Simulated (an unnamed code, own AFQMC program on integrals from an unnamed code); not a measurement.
**BNH₄ (singlet): AFQMC on the coupled-cluster ladder at scale of all distances = 1.990, 6-31G**

Aim: compute BNH₄ (singlet) with auxiliary-field quantum Monte Carlo on the same integrals as coupled cluster, and set the energies side by side.

Computed with the unnamed code, Gaussian basis, and an in-house AFQMC program on its integrals; all values are calculated. Level: 6-31G, frozen cores.

The runs, in order: PBE (unrestricted); r2SCAN (unrestricted); PBE0 (unrestricted); B3LYP (unrestricted); wB97M-V (unrestricted); B2PLYP (unrestricted); CCSD(T) on RHF; CCSDT(Q) on RHF; Phaseless AFQMC, single-determinant trial on RHF; Phaseless AFQMC, single-determinant trial on RHF; UHF; CCSD(T) on UHF; CCSDT(Q) on UHF; Phaseless AFQMC, CISD trial on UHF; Phaseless AFQMC, single-determinant trial on UHF; Phaseless AFQMC, single-determinant trial on UHF.

6 further runs of the same task are left out: 6 that didn't finish.

**1. What is computed**

The geometry derives from a PBE0/def2-TZVP stationary point (not a proven minimum). All distances are scaled together.

6 atoms, charge 0, spin multiplicity 1.

Atoms are counted from 1 here; the program's logs count them from 0.

No contacts short enough for the rule that draws bonds.

Geometry (Å):

```mol
BH4N
  3D, bonds by distance, orders not assigned

  6  0  0  0  0  0  0  0  0  0999 V2000
    0.0000    0.0000    1.5266 B   0  0
    0.0000    0.0000   -1.2295 N   0  0
    0.0000    2.0833    2.6817 H   0  0
    0.0000   -2.0833    2.6817 H   0  0
    0.0000    1.6743   -2.3265 H   0  0
    0.0000   -1.6743   -2.3265 H   0  0
M  END
```

**2. PBE (unrestricted)**

The input, in.yaml:

```yaml
crystal:
  periodic: [false, false, false]
  atoms:
    - {symbol: B, position_ang: [0.000000, 0.000000, 1.526639]}
    - {symbol: N, position_ang: [0.000000, 0.000000, -1.229451]}
    - {symbol: H, position_ang: [0.000000, 2.083339, 2.681665]}
    - {symbol: H, position_ang: [0.000000, -2.083339, 2.681665]}
    - {symbol: H, position_ang: [0.000000, 1.674288, -2.326457]}
    - {symbol: H, position_ang: [0.000000, -1.674288, -2.326457]}
basis:
  gaussian: {orbitals: 6-31G}
magnetization: {spin_polarized: true, initial_magnetization: 0}
hamiltonian: {xc: {name: PBE}}
output: {orbitals: {seedname: orbitals}}
```

Run with:

```sh
dft run in.yaml --threads 1 --pin off --events-out ev --progress --plain --max-ram 1382MiB
```

The program printed:

```text
Functional definition: PBE
  name "PBE"
  cite "Perdew, Burke & Ernzerhof, Phys. Rev. Lett. 77, 3865 (1996) doi:10.1103/PhysRevLett.77.3865"
  parent pbe
  parameter kappa = 0.804
  parameter beta = 0.06672455060314922
  exchange = pbe_x(kappa = kappa, mu = beta*pi^2/3)
  correlation = pbe_c(beta = beta)
386 factors; integrals over basis functions are off by at most 1.9e-4 eV
mean field evaluation 1: about -2189.0713 eV, gradient 5.7e1 eV
mean field evaluation 2: about -1947.4372 eV, gradient 8.5e1 eV
mean field evaluation 4: about -2035.2252 eV, gradient 9.9e1 eV
mean field evaluation 8: about -2207.8379 eV, gradient 3.6e-1 eV
mean field evaluation 16: about -2208.2887 eV, gradient 1.0e-1 eV
mean field evaluation 32: about -2200.7241 eV, gradient 3.1e1 eV
mean field evaluation 64: about -2209.2786 eV, gradient 6.2e0 eV
mean field evaluation 96: about -2205.2262 eV, gradient 1.7e1 eV
mean field evaluation 128: about -2208.5128 eV, gradient 6.3e-1 eV
mean field evaluation 160: about -2206.3947 eV, gradient 4.3e0 eV
mean field evaluation 192: about -2209.6637 eV, gradient 1.8e0 eV
mean field -2209.86540050 eV, -81.2110555679 hartree, gradient 1.9e-5 eV, S^2 1.970490; 17 other end points of the search recorded, 0 dependent functions left out
reference -2209.86544102 eV, -81.2110570570 hartree; 8, 8 occupied and 18, 18 virtual orbitals, 386 factors
Total energy: -2209.86544102 eV, -81.2110570570 hartree
```

It took 3.5 s on 1 thread of Intel Xeon Platinum 8488C (Sapphire Rapids), shared host.

From the report: ⟨S²⟩ of the determinant 1.970 (pure singlet: 0.00). The determinant is far from a pure spin state, so its energy mixes those of several spin states (harmless only where they are near-degenerate, as at dissociation).

**3. r2SCAN (unrestricted)**

Changes to in.yaml since step 2:

```diff
@@ -12,3 +12,2 @@
 magnetization: {spin_polarized: true, initial_magnetization: 0}
-hamiltonian: {xc: {name: PBE}}
-output: {orbitals: {seedname: orbitals}}
+hamiltonian: {xc: {name: r2SCAN}}
```

Same command.

The program printed, shortened:

```text
Functional definition: r2SCAN
  name "r2SCAN"
  cite "Furness, Kaplan, Ning, Perdew & Sun, J. Phys. Chem. Lett. 11, 8208 (2020) doi:10.1021/acs.jpclett.0c02405"
  cite "Furness, Kaplan, Ning, Perdew & Sun, J. Phys. Chem. Lett. 11, 9248 (2020) doi:10.1021/acs.jpclett.0c03077"
  parent r2scan
[...]
386 factors; integrals over basis functions are off by at most 1.9e-4 eV
[...]
mean field -2211.72026606 eV, -81.2792206200 hartree, gradient 1.6e-5 eV, S^2 2.519021; 15 other end points of the search recorded, 0 dependent functions left out
reference -2211.72027590 eV, -81.2792209814 hartree; 8, 8 occupied and 18, 18 virtual orbitals, 386 factors
Total energy: -2211.72027590 eV, -81.2792209814 hartree
```

It took 8 s on 1 thread of Intel Xeon Platinum 8488C (Sapphire Rapids), shared host.

From the report: ⟨S²⟩ of the determinant 2.519 (pure singlet: 0.00). The determinant is far from a pure spin state, so its energy mixes those of several spin states (harmless only where they are near-degenerate, as at dissociation).

**4. PBE0 (unrestricted)**

Changes to in.yaml since step 3:

```diff
@@ -12,2 +12,3 @@
 magnetization: {spin_polarized: true, initial_magnetization: 0}
-hamiltonian: {xc: {name: r2SCAN}}
+hamiltonian: {xc: {name: PBE0}}
+output: {orbitals: {seedname: orbitals}}
```

Same command.

The program printed, shortened:

```text
Functional definition: PBE0
  name "PBE0"
  cite "Adamo & Barone, J. Chem. Phys. 110, 6158 (1999) doi:10.1063/1.478522"
  cite "Perdew, Burke & Ernzerhof, Phys. Rev. Lett. 77, 3865 (1996) doi:10.1103/PhysRevLett.77.3865"
  parent pbe
[...]
386 factors; integrals over basis functions are off by at most 1.9e-4 eV
[...]
mean field -2209.77503671 eV, -81.2077347599 hartree, gradient 8.9e-6 eV, S^2 2.625769; 6 other end points of the search recorded, 0 dependent functions left out
reference -2209.77506859 eV, -81.2077359312 hartree; 8, 8 occupied and 18, 18 virtual orbitals, 386 factors
Total energy: -2209.77506859 eV, -81.2077359312 hartree
```

Run time: 2.3 s. Hardware: 1 thread of Intel Xeon Platinum 8488C (Sapphire Rapids), shared host.

From the report: ⟨S²⟩ of the determinant 2.626 (pure singlet: 0.00). The determinant is far from a pure spin state, so its energy mixes those of several spin states (harmless only where they are near-degenerate, as at dissociation).

**5. B3LYP (unrestricted)**

Changes to in.yaml since step 4:

```diff
@@ -12,3 +12,2 @@
 magnetization: {spin_polarized: true, initial_magnetization: 0}
-hamiltonian: {xc: {name: PBE0}}
-output: {orbitals: {seedname: orbitals}}
+hamiltonian: {xc: {name: B3LYP}}
```

Same command.

The program printed, shortened:

```text
Functional definition: B3LYP
  name "B3LYP"
  cite "Stephens, Devlin, Chabalowski & Frisch, J. Phys. Chem. 98, 11623 (1994) doi:10.1021/j100096a001"
  cite "Becke, Phys. Rev. A 38, 3098 (1988) doi:10.1103/PhysRevA.38.3098"
  cite "Lee, Yang & Parr, Phys. Rev. B 37, 785 (1988) doi:10.1103/PhysRevB.37.785"
  cite "Vosko, Wilk & Nusair, Can. J. Phys. 58, 1200 (1980) doi:10.1139/p80-159"
[...]
386 factors; integrals over basis functions are off by at most 1.9e-4 eV
[...]
mean field -2213.20148543 eV, -81.3336544276 hartree, gradient 2.1e-5 eV, S^2 2.386458; 11 other end points of the search recorded, 0 dependent functions left out
reference -2213.20178720 eV, -81.3336655175 hartree; 8, 8 occupied and 18, 18 virtual orbitals, 386 factors
Total energy: -2213.20178720 eV, -81.3336655175 hartree
```

Wall time 3.3 s (1 thread of Intel Xeon Platinum 8488C (Sapphire Rapids), shared host).

From the report: ⟨S²⟩ of the determinant 2.386 (pure singlet: 0.00). The determinant is far from a pure spin state, so its energy mixes those of several spin states (harmless only where they are near-degenerate, as at dissociation).

**6. wB97M-V (unrestricted)**

Changes to in.yaml since step 5:

```diff
@@ -12,2 +12,3 @@
 magnetization: {spin_polarized: true, initial_magnetization: 0}
-hamiltonian: {xc: {name: B3LYP}}
+hamiltonian: {xc: {name: wB97M-V}}
+output: {orbitals: {seedname: orbitals}}
```

Same command.

The program printed, shortened:

```text
Functional definition: wB97M-V
  name "wB97M-V"
  cite "Mardirossian & Head-Gordon, J. Chem. Phys. 144, 214110 (2016) doi:10.1063/1.4952647"
  cite "Becke, J. Chem. Phys. 107, 8554 (1997) doi:10.1063/1.475007"
  cite "Vydrov & Van Voorhis, J. Chem. Phys. 133, 244103 (2010) doi:10.1063/1.3521275"
  # Of w^i u^j: cxij and so on, Table III.
[...]
  gx(w, u) = 1 - cx + cx01*u + cx10*w
  gss(w, u) = css00 + css04*u^4 + css10*w + css20*w^2 + css43*w^4*u^3
  gos(w, u) = cos00 + cos10*w + (cos20 + cos21*u)*w^2 + (cos60 + cos61*u)*w^6
[...]
      + integral(e_c_pw_mod_opposite_spin*gos(b97_w_opposite, b97_u_opposite)) + vv10(b, c)
386 factors; integrals over basis functions are off by at most 1.9e-4 eV
130 factors; integrals over basis functions are off by at most 2.1e-5 eV
[...]
mean field -2210.92869387 eV, -81.2501308784 hartree, gradient 1.5e-5 eV, S^2 2.583224; 8 other end points of the search recorded, 0 dependent functions left out
reference -2210.92872791 eV, -81.2501321293 hartree; 8, 8 occupied and 18, 18 virtual orbitals, 386 factors
Total energy: -2210.92872791 eV, -81.2501321293 hartree
```

It took 11 s on 1 thread of Intel Xeon Platinum 8488C (Sapphire Rapids), shared host.

From the report: ⟨S²⟩ of the determinant 2.583 (pure singlet: 0.00). The determinant is far from a pure spin state, so its energy mixes those of several spin states (harmless only where they are near-degenerate, as at dissociation).

**7. B2PLYP (unrestricted)**

Changes to in.yaml since step 6:

```diff
@@ -12,3 +12,3 @@
 magnetization: {spin_polarized: true, initial_magnetization: 0}
-hamiltonian: {xc: {name: wB97M-V}}
-output: {orbitals: {seedname: orbitals}}
+hamiltonian: {xc: {name: B2PLYP}}
+correlation: {electrons: outside_noble_gas}
```

Launched as before.

The program printed, shortened:

```text
Functional definition: B2PLYP
  name "B2PLYP"
  cite "Grimme, J. Chem. Phys. 124, 034108 (2006) doi:10.1063/1.2148954"
  cite "Becke, Phys. Rev. A 38, 3098 (1988) doi:10.1103/PhysRevA.38.3098"
  cite "Lee, Yang & Parr, Phys. Rev. B 37, 785 (1988) doi:10.1103/PhysRevB.37.785"
[...]
386 factors; integrals over basis functions are off by at most 1.9e-4 eV
[...]
mean field -2208.78409996 eV, -81.1713185060 hartree, gradient 2.7e-6 eV, S^2 3.042350; 9 other end points of the search recorded, 0 dependent functions left out
2 core orbitals not correlated: weight in the atoms' cores, before any rotation towards them, 1.000 or more for the frozen orbitals, at most 0.000 for the correlated occupied ones
reference -2208.78429508 eV, -81.1713256764 hartree; 6, 6 occupied and 18, 18 virtual orbitals, 386 factors
second order -2.74699436 eV of doubles, -0.00000000 eV of singles
Total energy: -2209.52598355 eV, -81.1985822251 hartree
```

Wall time 3.5 s (1 thread of Intel Xeon Platinum 8488C (Sapphire Rapids), shared host).

From the report: ⟨S²⟩ of the determinant 3.042 (pure singlet: 0.00). The determinant is far from a pure spin state, so its energy mixes those of several spin states (harmless only where they are near-degenerate, as at dissociation).

**8. CCSD(T) on RHF**

Changes to in.yaml since step 7:

```diff
@@ -11,4 +11,3 @@
   gaussian: {orbitals: 6-31G}
-magnetization: {spin_polarized: true, initial_magnetization: 0}
-hamiltonian: {xc: {name: B2PLYP}}
-correlation: {electrons: outside_noble_gas}
+magnetization: {spin_polarized: false}
+correlation: {method: ccsd_t, electrons: outside_noble_gas, hamiltonian_folder: ham}
```

Same command.

The program printed, shortened:

```text
Functional definition: HF
  name "HF"
  cite "Fock, Z. Phys. 61, 126 (1930) doi:10.1007/BF01340294"
  parent pbe
[...]
386 factors; integrals over basis functions are off by at most 1.9e-4 eV
[...]
mean field -2191.44118423 eV, -80.5339781082 hartree, gradient 3.6e-6 eV, S^2 0.000000; 7 other end points of the search recorded, 0 dependent functions left out; unrestricted orbitals would lower it
[...]
determinant -2191.44118423 eV, -80.5339781082 hartree, with singles and doubles -2201.25103474 eV, -80.8944834652 hartree
determinant -2190.33190807 eV, -80.4932129613 hartree, with singles and doubles -2200.03916463 eV, -80.8499480600 hartree
determinant -2189.15856739 eV, -80.4500934865 hartree, with singles and doubles -2199.49941631 eV, -80.8301126751 hartree
determinant -2188.05759668 eV, -80.4096335592 hartree, with singles and doubles -2200.84282374 eV, -80.8794819877 hartree
determinant -2191.44118423 eV, -80.5339781082 hartree, with singles and doubles -2201.47599369 eV, -80.9027505542 hartree
[...]
determinant -2187.82101235 eV, -80.4009392455 hartree, with singles and doubles -2202.63560177 eV, -80.9453653650 hartree
unrestricted determinant -2201.65006091 eV, -80.9091474063 hartree, S^2 3.5252
2 core orbitals not correlated: weight in the atoms' cores, before any rotation towards them, 1.000 or more for the frozen orbitals, at most 0.000 for the correlated occupied ones
reference -2188.05759668 eV, -80.4096335592 hartree; 6, 6 occupied and 18, 18 virtual orbitals, 386 factors
second order -9.70406081 eV of doubles, -0.00000000 eV of singles
cycle   1  -8.96334144 eV  change    7.4e-1 eV  update   5.0e-1
[...]
cycle  39  -14.06906137 eV  change    3.4e-6 eV  update   3.2e-6
perturbative correction -7.44641001 eV, -0.2736505203 hartree
WARN: in the space of 8 natural orbitals, full CI finds another state of this spin 0.137 eV below this run's state, or below the method's energy where it doesn't find this run's state
WARN: the results are in doubt because among natural orbitals full CI differs from the method by +1.932 eV
Total energy: -2209.57306805 eV, -81.2003125485 hartree
In doubt: among natural orbitals full CI differs from the method by +1.932 eV
```

Wall time 2.4 s (1 thread of Intel Xeon Platinum 8488C (Sapphire Rapids), shared host).

From the report: correlation -21.5155 eV; T1 0.183; largest double amplitude 1.44. Mind the lines of doubt at the end of the log.

This run also writes the integrals to the folder ham.

**9. CCSDT(Q) on RHF**

Changes to in.yaml since step 8:

```diff
@@ -12,2 +12,2 @@
 magnetization: {spin_polarized: false}
-correlation: {method: ccsd_t, electrons: outside_noble_gas, hamiltonian_folder: ham}
+correlation: {method: ccsdt_q, electrons: outside_noble_gas}
```

Same command.

The program printed, shortened:

```text
Functional definition: HF
  name "HF"
  cite "Fock, Z. Phys. 61, 126 (1930) doi:10.1007/BF01340294"
  parent pbe
[...]
610 factors; integrals over basis functions are off by at most 8.0e-8 eV
[...]
mean field -2191.44126818 eV, -80.5339811933 hartree, gradient 3.6e-6 eV, S^2 0.000000; 7 other end points of the search recorded, 0 dependent functions left out; unrestricted orbitals would lower it
[...]
determinant -2191.44126818 eV, -80.5339811933 hartree, with singles and doubles -2201.25114908 eV, -80.8944876671 hartree
determinant -2190.33197103 eV, -80.4932152750 hartree, with singles and doubles -2200.03925173 eV, -80.8499512610 hartree
determinant -2189.15864804 eV, -80.4500964505 hartree, with singles and doubles -2199.49951727 eV, -80.8301163852 hartree
determinant -2188.05771261 eV, -80.4096378196 hartree, with singles and doubles -2200.84215674 eV, -80.8794574759 hartree
[...]
determinant -2187.82111272 eV, -80.4009429339 hartree, with singles and doubles -2200.00917890 eV, -80.8488461048 hartree
determinant -2187.82111272 eV, -80.4009429339 hartree, with singles and doubles -2202.63587900 eV, -80.9453755531 hartree
unrestricted determinant -2201.65015099 eV, -80.9091507168 hartree, S^2 3.5252
2 core orbitals not correlated: weight in the atoms' cores, before any rotation towards them, 1.000 or more for the frozen orbitals, at most 0.000 for the correlated occupied ones
reference -2188.05771261 eV, -80.4096378196 hartree; 6, 6 occupied and 18, 18 virtual orbitals, 610 factors
second order -9.70415994 eV of doubles, -0.00000000 eV of singles
cycle   1  -8.96335902 eV  change    7.4e-1 eV  update   5.7e-1
[...]
cycle  82  -17.16938675 eV  change    5.7e-8 eV  update   5.2e-7
perturbative correction -23.69241429 eV, -0.8706801657 hartree
WARN: the results are in doubt because among natural orbitals the method converges to other amplitudes
Total energy: -2228.91951365 eV, -81.9112813106 hartree
In doubt: among natural orbitals the method converges to other amplitudes
```

It took 7.5 s on 1 thread of Intel Xeon Platinum 8488C (Sapphire Rapids), shared host.

From the report: correlation -40.8618 eV; T1 0.365; largest double amplitude 1.96. The program marks this result as in doubt; its last lines say why.

**10. Phaseless AFQMC, single-determinant trial on RHF**

It reads the integrals that the CCSD(T) run on this determinant wrote.

Run with:

```sh
afqmc ham --method phaseless --trial hf --walkers 140 --populations 1 --least-time 40 --time-step 0.005 --steps-per-block 20 --equilibration-blocks 160 --max-blocks 600 --target-error 0.00252 --factor-cut 1e-05 --seed 3545 --taylor-order 6
```

The program printed:

```text
orbitals 24  electrons 6 6  factors 134 of 386
reference energy -80.40963356 Eh
CCSD correlation -0.51702640 Eh in 42 cycles, weight of the determinant in the CISD state 0.1665
energy of the start -80.409634 Eh
 block  time / (1/Eh)  mean weight  energy / Eh
     1     0.100  1.0004  -80.442859
     2     0.200  1.0020  -80.476282
     3     0.300  1.0013  -80.504358
     4     0.400  1.0019  -80.522299
     5     0.500  1.0032  -80.554523
     6     0.600  1.0005  -80.579625
     7     0.700  1.0016  -80.594784
     8     0.800  1.0019  -80.608213
     9     0.900  1.0023  -80.614362
    10     1.000  1.0011  -80.627004
    20     2.000  1.0005  -80.698581
    39     3.900  1.0011  -80.814613
    58     5.800  1.0016  -80.756574
    77     7.700  1.0011  -80.810568
    96     9.600  1.0003  -80.778739
   115    11.500  1.0013  -80.789002
   134    13.400  0.9977  -80.719075
   153    15.300  1.0024  -80.690235
   172    17.200  1.0011  -80.754578
   191    19.100  1.0000  -80.791850
   210    21.000  0.9990  -80.780550
   229    22.900  0.9990  -80.701118
   248    24.800  1.0024  -80.766738
   267    26.700  1.0032  -80.858639
   286    28.600  1.0005  -80.812834
   305    30.500  1.0009  -80.718496
   324    32.400  0.9986  -80.785649
   343    34.300  0.9976  -80.745057
   362    36.200  1.0025  -80.819965
   381    38.100  0.9988  -80.748802
   400    40.000  1.0004  -80.762800
   419    41.900  0.9977  -80.754337
   438    43.800  1.0003  -80.725705
   457    45.700  0.9988  -80.761241
   476    47.600  1.0013  -80.827130
   495    49.500  0.9989  -80.715018
   514    51.400  0.9980  -80.685393
   533    53.300  0.9972  -80.771942
   552    55.200  1.0005  -80.767458
   571    57.100  0.9984  -80.812606
   590    59.000  1.0005  -80.773147
   609    60.900  0.9982  -80.744325
   628    62.800  1.0045  -80.783509
   647    64.700  0.9994  -80.738024
   666    66.600  1.0015  -80.867169
   685    68.500  0.9988  -80.716341
   704    70.400  1.0031  -80.754145
   723    72.300  0.9989  -80.765772
   742    74.200  0.9990  -80.725891
blocks merged  error / Eh  count
     1  0.001909  600
     2  0.002464  300
     4  0.003113  150
     8  0.003950  75
    16  0.004984  37
    32  0.004494  18
    64  0.003866  9
energy -80.764046 +/- 0.004984 Eh
```

Energy -2197.7016 ± 0.1356 eV. Caveats: constraint bias not in the error; error above the target; large difference; lower state.

**11. Phaseless AFQMC, single-determinant trial on RHF (settings varied)**

It reads the integrals that the CCSD(T) run on this determinant wrote.

Run with:

```sh
afqmc ham --method phaseless --trial hf --walkers 20 --populations 1 --least-time 40 --time-step 0.005 --steps-per-block 10 --equilibration-blocks 0 --max-blocks 30 --target-error 0.00168 --factor-cut 0.001 --seed 5540 --taylor-order 6
```

The program printed:

```text
orbitals 24  electrons 6 6  factors 88 of 386
reference energy -80.40963356 Eh
CCSD correlation -0.51715038 Eh in 43 cycles, weight of the determinant in the CISD state 0.1664
energy of the start -80.409634 Eh
 block  time / (1/Eh)  mean weight  energy / Eh
     1     0.050  1.0014  -80.426697
     2     0.100  1.0020  -80.443084
     3     0.150  0.9966  -80.446547
     4     0.200  0.9952  -80.474330
     5     0.250  1.0004  -80.482639
     6     0.300  0.9980  -80.503015
     7     0.350  1.0035  -80.511574
     8     0.400  1.0033  -80.524341
     9     0.450  1.0049  -80.523641
    10     0.500  1.0030  -80.557616
    11     0.550  1.0056  -80.576892
    12     0.600  1.0000  -80.558359
    13     0.650  1.0010  -80.542589
    14     0.700  1.0002  -80.553499
    15     0.750  1.0024  -80.562399
    16     0.800  0.9984  -80.565336
    17     0.850  0.9978  -80.560590
    18     0.900  1.0027  -80.591440
    19     0.950  1.0031  -80.607660
    20     1.000  1.0011  -80.588693
    21     1.050  1.0020  -80.592263
    22     1.100  1.0014  -80.568181
    23     1.150  1.0005  -80.588876
    24     1.200  1.0035  -80.596811
    25     1.250  0.9989  -80.602913
    26     1.300  1.0029  -80.632509
    27     1.350  1.0059  -80.656666
    28     1.400  1.0007  -80.627691
    29     1.450  0.9983  -80.655856
    30     1.500  1.0036  -80.638459
blocks merged  error / Eh  count
     1  0.011252  30
     2  0.015926  15
energy -80.558756 +/- 0.011252 Eh
```

Energy -2192.1154 ± 0.3062 eV. The run doesn't count as converged. Caveats: constraint bias not in the error; error not settled; halves of the run differ; error above the target; large difference; lower state.

(Part 1 of 2 ends here.)
